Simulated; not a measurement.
# AlBH+ (singlet): one geometry, many settings

Aim: run AlBH+ (singlet) at one geometry under a spread of methods and options, and see what each costs and gives.

The runs use an electronic-structure code, Gaussian basis; the settings change from run to run.

18 further runs of the same task are left out: 3 that didn't finish, 15 set aside as unsound or not needed. Runs told in other sessions of the task aren't counted.

### 1 The geometry

The geometry is a PBE0/def2-TZVP stationary point (not a proven minimum) of the parent state, kept for this charge and spin.

3 atoms, charge 1, spin multiplicity 1.

Atoms are counted from 1 here; the program's logs count them from 0.

Bond lengths: B1–Al2 2.077 Å, Al2–H3 1.601 Å. Angles: B1–Al2–H3 125.0°.

Geometry (Å):

```
B     0.0000   -0.1388    1.5159
Al    0.0000    0.0968   -0.5473
H     0.0000   -1.1027   -1.6081
```

### 2 CISDT/6-31G

Contents of in.yaml:

```yaml
crystal:
  periodic: [false, false, false]
  atoms:
    - {symbol: B, position_ang: [0.000000, -0.138799, 1.515922]}
    - {symbol: Al, position_ang: [0.000000, 0.096806, -0.547327]}
    - {symbol: H, position_ang: [0.000000, -1.102664, -1.608146]}
basis:
  gaussian: {orbitals: 6-31G}
total_charge: 1
correlation: {active_space: {ras: {orbitals: [3, 0, 15], electrons: 6, max_holes: 3, max_particles: 3}, fixed_orbitals: true}}
output: {forces: true}
```

Started as:

```bash
$ dft run in.yaml --threads 1 --pin off --events-out ev --progress --plain --max-ram 2393MiB
```

The program printed:

```text
Functional definition: HF
  name "HF"
  cite "Fock, Z. Phys. 61, 126 (1930) doi:10.1007/BF01340294"
  parent pbe
  exchange = exact_x
  correlation = 0
296 factors; integrals over basis functions are off by at most 1.5e-4 eV
mean field evaluation 1: about -7256.3853 eV, gradient 8.1e0 eV
mean field evaluation 2: about -7256.3857 eV, gradient 8.1e0 eV
mean field evaluation 4: about -7257.0021 eV, gradient 9.6e-1 eV
mean field evaluation 8: about -7257.0161 eV, gradient 2.5e-3 eV
mean field evaluation 16: about -7255.0778 eV, gradient 1.5e1 eV
mean field evaluation 32: about -7254.1318 eV, gradient 7.4e-4 eV
mean field -7257.01612475 eV, -266.6904236025 hartree, gradient 2.3e-6 eV, S^2 0.000000; 4 other end points of the search recorded, 0 dependent functions left out
reference -7257.01612475 eV, -266.6904236025 hartree; 9, 9 occupied and 15, 15 virtual orbitals, 296 factors
state -7259.87975659 eV, -266.7956601314 hartree
the calculation of the forces begins
Total energy: -7259.87975659 eV, -266.7956601314 hartree
Atom 0 at     0.000000    -0.138799     1.515922 Å, force    -0.000000    -0.330725     3.295047 eV/Å
Atom 1 at     0.000000     0.096806    -0.547327 Å, force     0.000000     0.459841    -3.102518 eV/Å
Atom 2 at     0.000000    -1.102664    -1.608146 Å, force     0.000000    -0.129117    -0.192529 eV/Å
Dipole moment:    -0.000000     0.238491     0.154504 e Å
```

Wall time 0.57 s (1 thread of AMD EPYC 7B13, shared host).

From the report: 17,374 determinants.

### 3 CCSDT(Q)/B on RHF/def2-SVP

Contents of in.yaml:

```yaml
crystal:
  periodic: [false, false, false]
  atoms:
    - {symbol: B, position_ang: [0.000000, -0.138799, 1.515922]}
    - {symbol: Al, position_ang: [0.000000, 0.096806, -0.547327]}
    - {symbol: H, position_ang: [0.000000, -1.102664, -1.608146]}
basis:
  gaussian: {orbitals: def2-SVP}
total_charge: 1
magnetization: {spin_polarized: false}
hamiltonian: {pseudopotentials: {relativity: scalar}}
correlation: {method: ccsdt_q_b, electrons: valence}
```

Launched as before.

The program printed:

```text
Functional definition: HF
  name "HF"
  cite "Fock, Z. Phys. 61, 126 (1930) doi:10.1007/BF01340294"
  parent pbe
  exchange = exact_x
  correlation = 0
608 factors; integrals over basis functions are off by at most 1.4e-7 eV
mean field evaluation 1: about -7265.4977 eV, gradient 8.1e0 eV
mean field evaluation 2: about -7265.4994 eV, gradient 8.1e0 eV
mean field evaluation 4: about -7266.0513 eV, gradient 8.5e-1 eV
mean field evaluation 8: about -7266.0632 eV, gradient 1.8e-3 eV
mean field evaluation 16: about -7266.0631 eV, gradient 8.1e-2 eV
mean field evaluation 32: about -7263.3892 eV, gradient 7.0e-6 eV
mean field evaluation 64: about -7263.1847 eV, gradient 5.5e0 eV
mean field evaluation 96: about -7249.5336 eV, gradient 6.1e0 eV
mean field evaluation 128: about -7266.0634 eV, gradient 2.2e-1 eV
mean field -7266.06322743 eV, -267.0228984936 hartree, gradient 2.9e-6 eV, S^2 0.000000; 6 other end points of the search recorded, 0 dependent functions left out; unrestricted orbitals would lower it
mean field evaluation 160: about -7266.8954 eV, gradient 3.3e-1 eV
determinant -7266.06322743 eV, -267.0228984936 hartree, with singles and doubles -7269.90724463 eV, -267.1641635199 hartree
determinant -7263.38920684 eV, -266.9246300492 hartree, with singles and doubles -7267.03897806 eV, -267.0587566678 hartree
determinant -7263.22715647 eV, -266.9186748079 hartree, with singles and doubles -7266.85714078 eV, -267.0520742711 hartree
6 core orbitals not correlated: weight in the atoms' cores, before any rotation towards them, 1.000 or more for the frozen orbitals, at most 0.000 for the correlated occupied ones
reference -7266.06322743 eV, -267.0228984936 hartree; 3, 3 occupied and 28, 28 virtual orbitals, 608 factors
second order -2.67514934 eV of doubles, -0.00000000 eV of singles
cycle   1  -3.32328121 eV  change   -6.5e-1 eV  update   1.1e-1
cycle   2  -3.79633265 eV  change   -4.7e-1 eV  update   6.2e-2
cycle   3  -3.99175751 eV  change   -2.0e-1 eV  update   4.0e-2
cycle   4  -3.99158329 eV  change    1.7e-4 eV  update   1.7e-2
cycle   5  -4.00858734 eV  change   -1.7e-2 eV  update   8.5e-3
cycle   6  -4.01261930 eV  change   -4.0e-3 eV  update   4.8e-3
cycle   7  -4.00715873 eV  change    5.5e-3 eV  update   2.3e-3
cycle   8  -4.01021866 eV  change   -3.1e-3 eV  update   1.4e-3
cycle   9  -4.01203984 eV  change   -1.8e-3 eV  update   7.0e-4
cycle  10  -4.01056648 eV  change    1.5e-3 eV  update   4.2e-4
cycle  11  -4.01056613 eV  change    3.6e-7 eV  update   2.4e-4
cycle  12  -4.01063553 eV  change   -6.9e-5 eV  update   1.4e-4
cycle  13  -4.01083204 eV  change   -2.0e-4 eV  update   1.1e-4
cycle  14  -4.01087908 eV  change   -4.7e-5 eV  update   6.6e-5
cycle  15  -4.01084840 eV  change    3.1e-5 eV  update   4.2e-5
cycle  16  -4.01080780 eV  change    4.1e-5 eV  update   2.8e-5
cycle  17  -4.01081615 eV  change   -8.4e-6 eV  update   1.2e-5
cycle  18  -4.01082142 eV  change   -5.3e-6 eV  update   6.1e-6
cycle  19  -4.01082962 eV  change   -8.2e-6 eV  update   3.6e-6
cycle  20  -4.01083128 eV  change   -1.7e-6 eV  update   2.0e-6
cycle  21  -4.01082983 eV  change    1.4e-6 eV  update   9.9e-7
cycle  22  -4.01082826 eV  change    1.6e-6 eV  update   5.8e-7
cycle  23  -4.01082801 eV  change    2.5e-7 eV  update   3.5e-7
perturbative correction -0.01268437 eV, -0.0004661420 hartree
Total energy: -7270.08673982 eV, -267.1707598465 hartree
Relativity: scalar
```

Wall time 2 s (1 thread of AMD EPYC 7B13, shared host).

From the report: correlation -4.0235 eV; T1 0.045; largest double amplitude 0.23.

### 4 CISD/6-31G

Contents of in.yaml:

```yaml
crystal:
  periodic: [false, false, false]
  atoms:
    - {symbol: B, position_ang: [0.000000, -0.138799, 1.515922]}
    - {symbol: Al, position_ang: [0.000000, 0.096806, -0.547327]}
    - {symbol: H, position_ang: [0.000000, -1.102664, -1.608146]}
basis:
  gaussian: {orbitals: 6-31G}
total_charge: 1
correlation: {active_space: {ras: {orbitals: [3, 0, 15], electrons: 6, max_holes: 2, max_particles: 2}, fixed_orbitals: true}}
scf: {lower_state_search: off}
output: {forces: true}
```

Same command.

The program printed:

```text
Functional definition: HF
  name "HF"
  cite "Fock, Z. Phys. 61, 126 (1930) doi:10.1007/BF01340294"
  parent pbe
  exchange = exact_x
  correlation = 0
these checks for a lower state are left out or cut short: starts, cluster_reference, orbital_swaps, neighbouring_geometries, increment
296 factors; integrals over basis functions are off by at most 1.5e-4 eV
mean field evaluation 1: about -7256.3853 eV, gradient 8.1e0 eV
mean field evaluation 2: about -7256.3857 eV, gradient 8.1e0 eV
mean field evaluation 4: about -7257.0021 eV, gradient 9.6e-1 eV
mean field evaluation 8: about -7257.0161 eV, gradient 2.5e-3 eV
mean field -7257.01612475 eV, -266.6904236025 hartree, gradient 2.3e-6 eV, S^2 0.000000; 0 other end points of the search recorded, 0 dependent functions left out
reference -7257.01612475 eV, -266.6904236025 hartree; 9, 9 occupied and 15, 15 virtual orbitals, 296 factors
state -7259.78383172 eV, -266.7921349575 hartree
the calculation of the forces begins
Total energy: -7259.78383172 eV, -266.7921349575 hartree
Atom 0 at     0.000000    -0.138799     1.515922 Å, force    -0.000000    -0.323059     3.350550 eV/Å
Atom 1 at     0.000000     0.096806    -0.547327 Å, force     0.000000     0.418272    -3.163918 eV/Å
Atom 2 at     0.000000    -1.102664    -1.608146 Å, force     0.000000    -0.095214    -0.186633 eV/Å
Dipole moment:    -0.000000     0.245979     0.145716 e Å
Checks for a lower state left out: starts, cluster_reference, orbital_swaps, neighbouring_geometries, increment
```

Wall time 0.37 s (1 thread of AMD EPYC 7B13, shared host).

From the report: 1,666 determinants.

### 5 MRCISD+Q(6,4)/def2-SVP

Contents of in.yaml:

```yaml
crystal:
  periodic: [false, false, false]
  atoms:
    - {symbol: B, position_ang: [0.000000, -0.138799, 1.515922]}
    - {symbol: Al, position_ang: [0.000000, 0.096806, -0.547327]}
    - {symbol: H, position_ang: [0.000000, -1.102664, -1.608146]}
basis:
  gaussian: {orbitals: def2-SVP}
total_charge: 1
correlation: {method: fic_mrcisd_q, electrons: valence, active_space: {window: {electrons: 6, orbitals: 4}}}
accuracy: high
scf: {lower_state_search: off}
```

Launched as before.

The program printed:

```text
Functional definition: HF
  name "HF"
  cite "Fock, Z. Phys. 61, 126 (1930) doi:10.1007/BF01340294"
  parent pbe
  exchange = exact_x
  correlation = 0
these checks for a lower state are left out or cut short: stability, starts, cluster_reference, orbital_swaps, neighbouring_geometries, increment
708 factors; integrals over basis functions are off by at most 3.7e-9 eV
mean field evaluation 1: about -7254.5270 eV, gradient 8.1e0 eV
mean field evaluation 2: about -7254.5274 eV, gradient 8.1e0 eV
mean field evaluation 4: about -7255.0781 eV, gradient 8.4e-1 eV
mean field evaluation 8: about -7255.0897 eV, gradient 2.0e-3 eV
mean field -7255.08966957 eV, -266.6196276803 hartree, gradient 7.0e-8 eV, S^2 0.000000; 0 other end points of the search recorded, 0 dependent functions left out
reference -7255.08966957 eV, -266.6196276803 hartree; 9, 9 occupied and 28, 28 virtual orbitals, 708 factors
state -7256.04868849 eV, -266.6548709755 hartree
contracted CI cycle   1: correlation 0.00000000 eV, 0.0000000000 hartree, residual 1.08e1 eV
contracted CI cycle   2: correlation -2.54483576 eV, -0.0935209893 hartree, residual 2.72e0 eV
contracted CI cycle   3: correlation -2.74619984 eV, -0.1009209828 hartree, residual 1.14e0 eV
contracted CI cycle   4: correlation -2.78639727 eV, -0.1023982111 hartree, residual 5.20e-1 eV
contracted CI cycle   5: correlation -2.79390548 eV, -0.1026741325 hartree, residual 2.42e-1 eV
contracted CI cycle   6: correlation -2.79576074 eV, -0.1027423122 hartree, residual 1.37e-1 eV
contracted CI cycle   7: correlation -2.79638576 eV, -0.1027652813 hartree, residual 6.77e-2 eV
contracted CI cycle   8: correlation -2.79653696 eV, -0.1027708377 hartree, residual 3.12e-2 eV
contracted CI cycle   9: correlation -2.79657007 eV, -0.1027720545 hartree, residual 1.51e-2 eV
contracted CI cycle  10: correlation -2.79657795 eV, -0.1027723441 hartree, residual 7.70e-3 eV
contracted CI cycle  11: correlation -2.79658014 eV, -0.1027724247 hartree, residual 4.02e-3 eV
contracted CI cycle  12: correlation -2.79658066 eV, -0.1027724436 hartree, residual 1.80e-3 eV
contracted CI cycle  13: correlation -2.79658076 eV, -0.1027724475 hartree, residual 8.13e-4 eV
contracted CI cycle  14: correlation -2.79658079 eV, -0.1027724483 hartree, residual 3.84e-4 eV
contracted CI cycle  15: correlation -2.79658079 eV, -0.1027724485 hartree, residual 1.67e-4 eV
contracted CI cycle  16: correlation -2.79658079 eV, -0.1027724485 hartree, residual 6.89e-5 eV
contracted CI cycle  17: correlation -2.79658079 eV, -0.1027724485 hartree, residual 2.62e-5 eV
contracted CI cycle  18: correlation -2.79658079 eV, -0.1027724485 hartree, residual 9.84e-6 eV
contracted CI cycle  19: correlation -2.79658079 eV, -0.1027724485 hartree, residual 4.12e-6 eV
contracted CI cycle  20: correlation -2.79658079 eV, -0.1027724485 hartree, residual 1.84e-6 eV
state -7256.04868849 eV, -266.6548709755 hartree; corrected -7259.12758197 eV, -266.7680182242 hartree
Total energy: -7259.12758197 eV, -266.7680182242 hartree
Checks for a lower state left out: stability, starts, cluster_reference, orbital_swaps, neighbouring_geometries, increment
```

It took 0.66 s on 1 thread of AMD EPYC 7B13, shared host.

From the report: 16 determinants; active occupations 2.00, 2.00, 1.75, 0.25.

(Continued in part 2 of 2.)
